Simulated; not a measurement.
Zinc-blende CuCl, treated with r²SCAN (plane waves, PAW).

Run with plane-wave cutoff 500 eV, 10×10×10 k mesh, gaussian smearing 0.02 eV, no spin polarisation, scalar-relativistic PAW data made under PBE.

Cell (relaxed at this level):

```xyz
2
Lattice="0.0000 2.6788 2.6788 2.6788 0.0000 2.6788 2.6788 2.6788 0.0000" Properties=species:S:1:pos:R:3 pbc="T T T"
Cu     0.0000     0.0000     0.0000
Cl     1.3394     1.3394     1.3394
```

Estimate the band gap that the calculation returns.


* **band gap**: 0.97 eV (on the SCF k mesh)

Measured, for comparison: band gap 3.39 eV (2 K, zero-point motion not removed; as tabulated in arXiv:1206.3780). Computed (rounded) less measured: band gap -2.42 eV.

The computed numbers hold no vibrational or temperature effects.

Cost on a shared machine: roughly 28 core-seconds.

The program is a code for electronic structure.
